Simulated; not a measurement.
**SiNO (quartet): one geometry, many settings**

What do other methods and options give for SiNO (quartet) at this geometry, and how long do they take?

Method: the settings change from run to run; program: unnamed code, Gaussian basis.

35 further runs of the same task are left out: 11 for a known fault of the program, 10 that didn't finish, 14 set aside as unsound or not needed. Runs told in other sessions of the task aren't counted.

## (1) The geometry

The geometry is a PBE0/def2-TZVP stationary point (not a proven minimum).

3 atoms, charge 0, spin multiplicity 4.

Atoms are counted from 1 here; the program's logs count them from 0.

Bond lengths: N1–O2 1.289 Å, O2–Si3 1.710 Å. Angles: N1–O2–Si3 128.1°.

## (2) CCSD(T) on UHF/cc-pVDZ

The input, in.yaml:

```yaml
crystal:
  periodic: [false, false, false]
  atoms:
    - {symbol: N, position_ang: [0.000000, -0.294753, 1.597255]}
    - {symbol: O, position_ang: [0.000000, 0.427443, 0.529787]}
    - {symbol: Si, position_ang: [0.000000, -0.096502, -1.098380]}
basis:
  gaussian: {orbitals: cc-pVDZ}
magnetization: {spin_polarized: true, initial_magnetization: 3}
correlation: {method: ccsd_t, electrons: outside_noble_gas}
scf: {lower_state_search: off}
```

Run with:

```sh
$ dft run in.yaml --threads 1 --pin off --events-out ev --progress --plain --max-ram 2393MiB
```

The program printed, cut to the lines that bear on the results:

```text
Functional definition: HF
  name "HF"
  cite "Fock, Z. Phys. 61, 126 (1930) doi:10.1007/BF01340294"
  parent pbe
[...]
452 factors; integrals over basis functions are off by at most 1.1e-3 eV
[...]
mean field -11378.26401393 eV, -418.1434900474 hartree, gradient 1.8e-6 eV, S^2 3.790860; 0 other end points of the search recorded, 0 dependent functions left out
7 core orbitals not correlated: weight in the atoms' cores, before any rotation towards them, 1.000 or more for the frozen orbitals, at most 0.000 for the correlated occupied ones
reference -11378.26401393 eV, -418.1434900474 hartree; 9, 6 occupied and 30, 33 virtual orbitals, 452 factors
second order -9.29400720 eV of doubles, -0.00000000 eV of singles
cycle   1  -9.59753845 eV  change   -3.0e-1 eV  update   1.1e-1
[...]
cycle  12  -10.15263398 eV  change    1.4e-5 eV  update   1.7e-5
perturbative correction -0.30879557 eV, -0.0113480277 hartree
Total energy: -11388.72544347 eV, -418.5279404920 hartree
Checks for a lower state left out: stability, starts, cluster_reference, orbital_swaps, neighbouring_geometries, increment
```

Run time: 1.4 s. Hardware: 1 thread of Arm Neoverse V1, shared host.

From the report: ⟨S²⟩ of the determinant 3.791 (pure quartet: 3.75); correlation -10.4614 eV; T1 0.031; largest double amplitude 0.08.

## (3) NEVPT4(SD)(15,9)/STO-3G

The input, in.yaml:

```yaml
crystal:
  periodic: [false, false, false]
  atoms:
    - {symbol: N, position_ang: [0.000000, -0.294753, 1.597255]}
    - {symbol: O, position_ang: [0.000000, 0.427443, 0.529787]}
    - {symbol: Si, position_ang: [0.000000, -0.096502, -1.098380]}
basis:
  gaussian: {orbitals: STO-3G}
magnetization: {spin_polarized: false, initial_magnetization: 3}
hamiltonian: {pseudopotentials: {relativity: scalar}}
correlation: {method: fic_nevpt4_sd, electrons: outside_noble_gas, active_space: {window: {electrons: 15, orbitals: 9}}}
accuracy: high
```

The command is unchanged.

The program printed:

```text
Functional definition: HF
  name "HF"
  cite "Fock, Z. Phys. 61, 126 (1930) doi:10.1007/BF01340294"
  parent pbe
  exchange = exact_x
  correlation = 0
328 factors; integrals over basis functions are off by at most 2.9e-8 eV
mean field evaluation 1: about -11254.0489 eV, gradient 1.0e1 eV
mean field evaluation 2: about -11254.1673 eV, gradient 1.0e1 eV
mean field evaluation 4: about -11255.2875 eV, gradient 2.4e0 eV
mean field evaluation 8: about -11255.3367 eV, gradient 2.3e-4 eV
mean field evaluation 16: about -11254.9273 eV, gradient 1.3e-2 eV
mean field evaluation 32: about -11255.3363 eV, gradient 1.9e-1 eV
mean field -11255.33673477 eV, -413.6259958615 hartree, gradient 2.7e-8 eV, S^2 3.750000; 6 other end points of the search recorded, 0 dependent functions left out
reference -11255.33673477 eV, -413.6259958615 hartree; 16, 13 occupied and 3, 6 virtual orbitals, 328 factors
state -11255.43034943 eV, -413.6294361368 hartree
state -11255.43034943 eV, -413.6294361368 hartree; corrected -11258.01622715 eV, -413.7244653904 hartree
Total energy: -11258.01622715 eV, -413.7244653904 hartree
Relativity: scalar
```

Run time: 1.6 s. Hardware: 1 thread of Arm Neoverse V1, shared host; peak memory 0.31 GiB.

From the report: 42 determinants; active occupations 2.00, 2.00, 2.00, 2.00, 2.00, 2.00, 1.00, 1.00, 1.00.

## (4) BCCD(T) on UHF/6-31G*

The input, in.yaml:

```yaml
crystal:
  periodic: [false, false, false]
  atoms:
    - {symbol: N, position_ang: [0.000000, -0.294753, 1.597255]}
    - {symbol: O, position_ang: [0.000000, 0.427443, 0.529787]}
    - {symbol: Si, position_ang: [0.000000, -0.096502, -1.098380]}
basis:
  gaussian: {orbitals: "6-31G*"}
magnetization: {spin_polarized: true, initial_magnetization: 3}
correlation: {method: bccd_t, electrons: valence}
scf: {lower_state_search: light}
```

The command is unchanged.

The program printed, cut to the lines that bear on the results:

```text
Functional definition: HF
  name "HF"
  cite "Fock, Z. Phys. 61, 126 (1930) doi:10.1007/BF01340294"
  parent pbe
[...]
428 factors; integrals over basis functions are off by at most 1.1e-3 eV
[...]
mean field -11377.56217480 eV, -418.1176979353 hartree, gradient 2.1e-6 eV, S^2 3.785611; 8 other end points of the search recorded, 0 dependent functions left out
determinant -11377.56217480 eV, -418.1176979353 hartree, with singles and doubles -11387.52789051 eV, -418.4839312327 hartree
determinant -11377.18289564 eV, -418.1037596832 hartree, with singles and doubles -11387.05296615 eV, -418.4664780844 hartree
determinant -11377.56217480 eV, -418.1176979353 hartree, with singles and doubles -11387.53159710 eV, -418.4840674471 hartree
determinant -11377.18289564 eV, -418.1037596832 hartree, with singles and doubles -11387.05407540 eV, -418.4665188483 hartree
7 core orbitals not correlated: weight in the atoms' cores, before any rotation towards them, 1.000 or more for the frozen orbitals, at most 0.000 for the correlated occupied ones
reference -11377.56217480 eV, -418.1176979353 hartree; 9, 6 occupied and 33, 36 virtual orbitals, 428 factors
second order -9.16358523 eV of doubles, -0.00000000 eV of singles
cycle   1  -9.91843301 eV  change    5.1e-2 eV  update   1.8e-2
[...]
cycle  10  -9.92175940 eV  change    5.3e-6 eV  update   9.8e-6
perturbative correction -0.35250176 eV, -0.0129542007 hartree
Total energy: -11387.83643596 eV, -418.4952700686 hartree
```

It took 6.5 s on 1 thread of Arm Neoverse V1, shared host.

From the report: ⟨S²⟩ of the determinant 3.786 (pure quartet: 3.75); correlation -10.2743 eV; largest double amplitude 0.08.

## (5) CCSD(T) on ROHF/cc-pVDZ

The input, in.yaml:

```yaml
crystal:
  periodic: [false, false, false]
  atoms:
    - {symbol: N, position_ang: [0.000000, -0.294753, 1.597255]}
    - {symbol: O, position_ang: [0.000000, 0.427443, 0.529787]}
    - {symbol: Si, position_ang: [0.000000, -0.096502, -1.098380]}
basis:
  gaussian: {orbitals: cc-pVDZ}
magnetization: {spin_polarized: false, initial_magnetization: 3}
correlation: {method: ccsd_t, electrons: outside_noble_gas}
scf: {lower_state_search: off}
```

Same command.

The program printed, cut to the lines that bear on the results:

```text
Functional definition: HF
  name "HF"
  cite "Fock, Z. Phys. 61, 126 (1930) doi:10.1007/BF01340294"
  parent pbe
[...]
452 factors; integrals over basis functions are off by at most 1.1e-3 eV
[...]
mean field -11377.87529625 eV, -418.1292049364 hartree, gradient 9.7e-6 eV, S^2 3.750000; 0 other end points of the search recorded, 0 dependent functions left out
7 core orbitals not correlated: weight in the atoms' cores, before any rotation towards them, 1.000 or more for the frozen orbitals, at most 0.000 for the correlated occupied ones
reference -11377.87529625 eV, -418.1292049364 hartree; 9, 6 occupied and 30, 33 virtual orbitals, 452 factors
second order -9.50360693 eV of doubles, -0.22605246 eV of singles
cycle   1  -10.01191310 eV  change   -2.8e-1 eV  update   1.1e-1
[...]
cycle  12  -10.53319952 eV  change    6.6e-6 eV  update   1.8e-5
perturbative correction -0.31734074 eV, -0.0116620573 hartree
Total energy: -11388.72583652 eV, -418.5279549365 hartree
Checks for a lower state left out: stability, starts, cluster_reference, orbital_swaps, neighbouring_geometries, increment
```

It took 1.4 s on 1 thread of Arm Neoverse V1, shared host.

From the report: correlation -10.8505 eV; T1 0.035; largest double amplitude 0.08.

## (6) HF (ROHF)/cc-pVDZ

Edit in.yaml of step 5 so:

```diff
@@ -9,3 +9,3 @@
 magnetization: {spin_polarized: false, initial_magnetization: 3}
-correlation: {method: ccsd_t, electrons: outside_noble_gas}
-scf: {lower_state_search: off}
+hamiltonian: {xc: hf}
+output: {orbitals: {seedname: orbitals}}
```

Same command.

The program printed:

```text
Functional definition: HF
  name "HF"
  cite "Fock, Z. Phys. 61, 126 (1930) doi:10.1007/BF01340294"
  parent pbe
  exchange = exact_x
  correlation = 0
452 factors; integrals over basis functions are off by at most 1.1e-3 eV
mean field evaluation 1: about -11376.3582 eV, gradient 1.5e1 eV
mean field evaluation 2: about -11376.4522 eV, gradient 1.5e1 eV
mean field evaluation 4: about -11377.8381 eV, gradient 2.6e0 eV
mean field evaluation 8: about -11377.8749 eV, gradient 3.0e-1 eV
mean field evaluation 16: about -11377.1622 eV, gradient 4.9e0 eV
mean field evaluation 32: about -11377.8689 eV, gradient 1.7e-1 eV
mean field evaluation 64: about -11377.5162 eV, gradient 3.3e-1 eV
mean field -11377.87529625 eV, -418.1292049364 hartree, gradient 1.9e-5 eV, S^2 3.750000; 3 other end points of the search recorded, 0 dependent functions left out
reference -11377.87529625 eV, -418.1292049364 hartree; 16, 13 occupied and 30, 33 virtual orbitals, 452 factors
Total energy: -11377.87529625 eV, -418.1292049364 hartree
```

Wall time 0.63 s (1 thread of Arm Neoverse V1, shared host).

## (7) BCCD on UHF/cc-pVDZ

Edit in.yaml of step 6 so:

```diff
@@ -8,4 +8,4 @@
   gaussian: {orbitals: cc-pVDZ}
-magnetization: {spin_polarized: false, initial_magnetization: 3}
-hamiltonian: {xc: hf}
-output: {orbitals: {seedname: orbitals}}
+magnetization: {spin_polarized: true, initial_magnetization: 3}
+correlation: {method: bccd, electrons: outside_noble_gas}
+output: {forces: true}
```

Same command.

The program printed, cut to the lines that bear on the results:

```text
Functional definition: HF
  name "HF"
  cite "Fock, Z. Phys. 61, 126 (1930) doi:10.1007/BF01340294"
  parent pbe
[...]
452 factors; integrals over basis functions are off by at most 1.1e-3 eV
[...]
mean field -11378.26401393 eV, -418.1434900474 hartree, gradient 1.8e-6 eV, S^2 3.790860; 8 other end points of the search recorded, 0 dependent functions left out
determinant -11378.26401393 eV, -418.1434900474 hartree, with singles and doubles -11388.41195854 eV, -418.5164201334 hartree
determinant -11377.87868132 eV, -418.1293293354 hartree, with singles and doubles -11387.92471107 eV, -418.4985141194 hartree
determinant -11378.26401393 eV, -418.1434900474 hartree, with singles and doubles -11388.41665510 eV, -418.5165927288 hartree
determinant -11377.87868132 eV, -418.1293293354 hartree, with singles and doubles -11387.92620900 eV, -418.4985691672 hartree
7 core orbitals not correlated: weight in the atoms' cores, before any rotation towards them, 1.000 or more for the frozen orbitals, at most 0.000 for the correlated occupied ones
reference -11378.26401393 eV, -418.1434900474 hartree; 9, 6 occupied and 30, 33 virtual orbitals, 452 factors
second order -9.29400720 eV of doubles, -0.00000000 eV of singles
cycle   1  -10.09943530 eV  change    5.3e-2 eV  update   1.8e-2
[...]
cycle  15  -10.10573934 eV  change   -1.4e-8 eV  update   1.6e-7
[...]
Total energy: -11388.36975326 eV, -418.5148691181 hartree
Atom 0 at     0.000000    -0.294753     1.597255 Å, force     0.000000    -0.816107     1.108967 eV/Å
Atom 1 at     0.000000     0.427443     0.529787 Å, force    -0.000000     1.155533    -0.188327 eV/Å
Atom 2 at     0.000000    -0.096502    -1.098380 Å, force    -0.000000    -0.339425    -0.920640 eV/Å
Dipole moment:     0.000000    -0.019857    -0.335270 e Å
```

It took 8 s on 1 thread of Arm Neoverse V1, shared host.

From the report: ⟨S²⟩ of the determinant 3.791 (pure quartet: 3.75); correlation -10.1057 eV; largest double amplitude 0.08.

## (8) CASCI(9,7)/STO-3G

The input, in.yaml:

```yaml
crystal:
  periodic: [false, false, false]
  atoms:
    - {symbol: N, position_ang: [0.000000, -0.294753, 1.597255]}
    - {symbol: O, position_ang: [0.000000, 0.427443, 0.529787]}
    - {symbol: Si, position_ang: [0.000000, -0.096502, -1.098380]}
basis:
  gaussian: {orbitals: STO-3G}
magnetization: {spin_polarized: false, initial_magnetization: 3}
correlation: {active_space: {window: {electrons: 9, orbitals: 7}, fixed_orbitals: true}}
accuracy: high
scf: {lower_state_search: light}
output: {forces: true}
```

Same command.

The program printed, cut to the lines that bear on the results:

```text
Functional definition: HF
  name "HF"
  cite "Fock, Z. Phys. 61, 126 (1930) doi:10.1007/BF01340294"
  parent pbe
[...]
328 factors; integrals over basis functions are off by at most 3.3e-8 eV
[...]
mean field -11241.00971262 eV, -413.0994875089 hartree, gradient 2.7e-8 eV, S^2 3.750000; 6 other end points of the search recorded, 0 dependent functions left out
reference -11241.00971262 eV, -413.0994875089 hartree; 16, 13 occupied and 3, 6 virtual orbitals, 328 factors
state -11241.38728028 eV, -413.1133628644 hartree
[...]
Total energy: -11241.38728028 eV, -413.1133628644 hartree
Atom 0 at     0.000000    -0.294753     1.597255 Å, force     0.000000    -2.270548     2.925996 eV/Å
Atom 1 at     0.000000     0.427443     0.529787 Å, force    -0.000000     2.065449    -4.156145 eV/Å
Atom 2 at     0.000000    -0.096502    -1.098380 Å, force     0.000000     0.205099     1.230150 eV/Å
Dipole moment:     0.000000    -0.020098    -0.504106 e Å
```

Wall time 0.36 s (1 thread of Arm Neoverse V1, shared host).

From the report: 121 determinants; active occupations 2.00, 1.99, 1.98, 1.00, 1.00, 1.00, 0.03.

## (9) BCCD on UHF/6-31G

The input, in.yaml:

```yaml
crystal:
  periodic: [false, false, false]
  atoms:
    - {symbol: N, position_ang: [0.000000, -0.294753, 1.597255]}
    - {symbol: O, position_ang: [0.000000, 0.427443, 0.529787]}
    - {symbol: Si, position_ang: [0.000000, -0.096502, -1.098380]}
basis:
  gaussian: {orbitals: 6-31G}
magnetization: {spin_polarized: true, initial_magnetization: 3}
hamiltonian: {pseudopotentials: {relativity: none}}
correlation: {method: bccd, electrons: outside_noble_gas}
scf: {omitted_lower_state_checks: [cluster_reference]}
```

Same command.

The program printed, cut to the lines that bear on the results:

```text
Functional definition: HF
  name "HF"
  cite "Fock, Z. Phys. 61, 126 (1930) doi:10.1007/BF01340294"
  parent pbe
[...]
352 factors; integrals over basis functions are off by at most 1.2e-4 eV
[...]
mean field -11375.62750361 eV, -418.0466000805 hartree, gradient 7.6e-6 eV, S^2 3.772431; 6 other end points of the search recorded, 0 dependent functions left out
7 core orbitals not correlated: weight in the atoms' cores, before any rotation towards them, 1.000 or more for the frozen orbitals, at most 0.000 for the correlated occupied ones
reference -11375.62750361 eV, -418.0466000805 hartree; 9, 6 occupied and 15, 18 virtual orbitals, 352 factors
second order -5.69263390 eV of doubles, -0.00000000 eV of singles
cycle   1  -5.76091729 eV  change   -6.8e-2 eV  update   1.0e-1
[...]
cycle  13  -6.14229638 eV  change    2.9e-6 eV  update   1.4e-5
Total energy: -11381.76980000 eV, -418.2723253092 hartree
Checks for a lower state left out: cluster_reference
```

Run time: 0.84 s. Hardware: 1 thread of Arm Neoverse V1, shared host.

From the report: ⟨S²⟩ of the determinant 3.772 (pure quartet: 3.75); correlation -6.1423 eV; largest double amplitude 0.08.

## (10) BCCD(T) on UHF/cc-pVDZ

The input, in.yaml:

```yaml
crystal:
  periodic: [false, false, false]
  atoms:
    - {symbol: N, position_ang: [0.000000, -0.294753, 1.597255]}
    - {symbol: O, position_ang: [0.000000, 0.427443, 0.529787]}
    - {symbol: Si, position_ang: [0.000000, -0.096502, -1.098380]}
basis:
  gaussian: {orbitals: cc-pVDZ, fitting: {mean_field: def2-universal-jkfit}}
magnetization: {spin_polarized: true, initial_magnetization: 3}
correlation: {method: bccd_t, electrons: valence}
```

The command is unchanged.

The program printed, cut to the lines that bear on the results:

```text
Functional definition: HF
  name "HF"
  cite "Fock, Z. Phys. 61, 126 (1930) doi:10.1007/BF01340294"
  parent pbe
[...]
282 factors; integrals over basis functions are off by at most 8.5e-2 eV
[...]
mean field -11378.26148714 eV, -418.1433971896 hartree, gradient 3.7e-6 eV, S^2 3.790851; 8 other end points of the search recorded, 0 dependent functions left out
determinant -11378.26148714 eV, -418.1433971896 hartree, with singles and doubles -11388.41168243 eV, -418.5164099867 hartree
determinant -11377.87623578 eV, -418.1292394633 hartree, with singles and doubles -11387.92458282 eV, -418.4985094061 hartree
determinant -11378.26148714 eV, -418.1433971896 hartree, with singles and doubles -11388.41637400 eV, -418.5165823987 hartree
determinant -11377.87623578 eV, -418.1292394633 hartree, with singles and doubles -11387.92607837 eV, -418.4985643665 hartree
7 core orbitals not correlated: weight in the atoms' cores, before any rotation towards them, 1.000 or more for the frozen orbitals, at most 0.000 for the correlated occupied ones
reference -11378.26148714 eV, -418.1433971896 hartree; 9, 6 occupied and 30, 33 virtual orbitals, 282 factors
second order -9.29600909 eV of doubles, -0.00000000 eV of singles
cycle   1  -10.10171899 eV  change    5.3e-2 eV  update   1.7e-2
[...]
cycle  10  -10.10802271 eV  change    6.2e-6 eV  update   1.1e-5
perturbative correction -0.36276975 eV, -0.0133315423 hartree
Total energy: -11388.73227959 eV, -418.5281917149 hartree
```

It took 4.9 s on 1 thread of Arm Neoverse V1, shared host.

From the report: ⟨S²⟩ of the determinant 3.791 (pure quartet: 3.75); correlation -10.4708 eV; largest double amplitude 0.08.

## (11) The runs in one table

Where basis and cores are those of an earlier UCCSDT(Q)/cc-pVDZ run (-11388.7921 eV), and the records show the same count of frozen orbitals and kind of state, the miss against it is given; a blank cell means that this couldn't be shown.

```csv
level,correlated,functions,energy (eV),from UCCSDT(Q) (meV),time
CCSD(T) on UHF/cc-pVDZ,outside noble gas,46,-11388.7254,66.6,1.4 s
"NEVPT4(SD)(15,9)/STO-3G (relativity set)",outside noble gas,19,-11258.0162,,1.6 s
BCCD(T) on UHF/6-31G*,valence,49,-11387.8364,,6.5 s
CCSD(T) on ROHF/cc-pVDZ,outside noble gas,46,-11388.7258,66.2,1.4 s
HF (ROHF)/cc-pVDZ,,46,-11377.8753,10916.8,0.63 s
BCCD on UHF/cc-pVDZ,outside noble gas,46,-11388.3698,422.3,8 s
"CASCI(9,7)/STO-3G",,19,-11241.3873,,0.36 s
BCCD on UHF/6-31G,outside noble gas,31,-11381.7698,,0.84 s
BCCD(T) on UHF/cc-pVDZ,valence,46,-11388.7323,59.8,4.9 s
```

## (12) Summary of results

| quantity | value |
| --- | --- |
| runs | 9 |
| quickest | CASCI(9,7)/STO-3G, 0.36 s |
| slowest | BCCD on UHF/cc-pVDZ, 8 s |

What this shows: Total energies in different bases, with other cores or another treatment of relativity can't be set against each other. BCCD on UHF/cc-pVDZ took 22 times as long as CASCI(9,7)/STO-3G; the jobs differ in more than the method. Among the correlated runs with a miss given, it spans +60 to +422 meV. Hartree-Fock, CASSCF and CASCI lack dynamic correlation by design.
